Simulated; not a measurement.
According to LDA (plane waves, PAW), SrTe in the rock salt structure (Fm-3m) relaxes to a = 6.526 Å. Sr has 6 nearest neighbours from 3.26 Å (octahedral); Te has 6 nearest neighbours from 3.26 Å (octahedral). Against the elements it lies at -1.78 eV/atom, with no fitted shifts.

It is gapped at this level: 1.44 eV (indirect). The valence maximum lies at Γ and the conduction minimum at X (3 equivalent valleys). The electron mass is 0.23, 0.23, 1.3 mₑ (principal values).

An equation-of-state fit gives a bulk modulus of 39.3 GPa.

Measured, for comparison: a (Å) 6.659 [temperature not stated; as given in S. C. Rakesh Roshan, N. Yedukondalu, Rajmohan Muthaiah et al., ACS Applied Energy Materials (2021), arXiv:2110.13857] against 6.526; B₀ (GPa) 39.5 [temperature not stated; as given in S. C. Rakesh Roshan, N. Yedukondalu, Rajmohan Muthaiah et al., ACS Applied Energy Materials (2021), arXiv:2110.13857] against 39.3. The calculation is for a static lattice.

The cell was relaxed with LDA under the symmetry of its start. The references are the lowest solids computed at this level, not always the standard phases. Scalar-relativistic: spin–orbit coupling is off unless named, which matters more the heavier the elements.

Potentials: the later of the program's two PAW sets.
